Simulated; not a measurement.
According to PBEsol (plane waves, PAW), SiNi3 in the Cu3Au type structure (Pm-3m) relaxes to a = 3.461 Å. Si has 12 nearest neighbours from 2.45 Å (cuboctahedral); Ni has 12 nearest neighbours from 2.45 Å (cuboctahedral). Its formation energy from the elements is -0.53 eV/atom, with no fitted shifts.

Electronic character: metallic (no gap).

The bulk modulus is 240 GPa. The relaxed-ion elastic constants in GPa are C11 = 360, C12 = 181, C44 = 148. The elastic constants imply a Debye temperature near 585 K. The highest mode at Γ lies at 337 cm^-1.

Measured, for comparison: a (Å) 3.510 [temperature not stated; as given in Metallic Nickel Silicides: Experiments and Theory for NiSi and First Principles Calculations for Other Phases, arXiv:1602.05840] against 3.461. The calculation is for a static lattice.

Symmetry was held in the PBEsol relaxation; of distortions, only those at the zone centre were tested. The run is not spin-polarised. As this level gives no gap, shear constants depend on the k-mesh and smearing (Fermi–Dirac, 0.1 eV here). As this level gives no gap, phonon frequencies hold no LO–TO term and depend on the k-mesh and smearing (Fermi–Dirac, 0.1 eV here). The references are the lowest solids computed at this level, not always the standard phases.

Potentials: the later of the program's two PAW sets.
